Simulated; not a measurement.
Species: C$_{2}$H$_{3}$, charge 0, doublet. C2H3 (SMILES [CH]=C, doublet).
B3LYP-D3(BJ)/def2-TZVP minimum from the program:
```
C
C 1 1.3014
H 2 1.0786 1 138.61
H 1 1.0866 2 122.29 3 -180.00
H 1 1.0922 4 115.87 2 -180.00
```
Charge 0, spin multiplicity 2.

Total energies in hartree. Radicals and triplets start from unrestricted determinants; spin-orbit coupling is neglected. Correlated methods leave the cores frozen. No relativity. For partners of very few electrons the exact lower level stands in for a higher one. The UHF reference of C2H3 ([CH]=C, doublet) is spin-contaminated (<S^2> up to 0.19 over the pure value in the sets run).

```tsv
species	HF/cc-pVTZ	CCSD(T)/cc-pVTZ	HF/cc-pVQZ	CCSD(T)/cc-pVQZ	CCSDT(Q)/cc-pVTZ
1: C2H3 (SMILES [CH]=C, doublet)	-77.41972	-77.75200	-77.42479	-77.77372	-77.75387
2: C (triplet)	-37.69157	-37.78076	-37.69331	-37.78654	-37.78126
3: H (doublet)	-0.49981	-0.49981	-0.49995	-0.49995	-0.49981
```

**Question.** Work out the enthalpy of formation at 298 K (by atomisation, with harmonic B3LYP-D3(BJ) thermal terms and the atoms' measured values of the G2/97 table; no spin-orbit terms) in kJ/mol: take Hartree-Fock from cc-pVQZ, extrapolate the CCSD(T) correlation energy as X^-3 (X = 3, 4), and add CCSDT(Q) - CCSD(T) in cc-pVTZ. The further terms named in the bracket sum to +0.82344 hartree. 1 hartree = 2625.5 kJ/mol.

**Answer.** 
Species 1: correlation (64·(-0.34893) - 27·(-0.33228))/37 = -0.36108; step -0.00187; E1 = -77.42479 + (-0.36108) + (-0.00187) = -77.78774
Species 2: correlation (64·(-0.09323) - 27·(-0.08919))/37 = -0.09618; step -0.00050; E2 = -37.69331 + (-0.09618) + (-0.00050) = -37.78999
Species 3: correlation (64·(0.00000) - 27·(0.00000))/37 = 0.00000; step +0.00000; E3 = -0.49995 + (0.00000) + (+0.00000) = -0.49995
+1·E1 -2·E2 -3·E3 +0.82344 = 0.11553 hartree = 303.3 kJ/mol. Measured: 71.6 kcal/mol, 299.6 kJ/mol (G2/97 table in ASE (Curtiss et al.)); atomic spin-orbit terms, which the calculations lack, would raise the computed values. The composite differs from it by +3.7 kJ/mol; core, relativistic and spin-orbit terms are not in it.
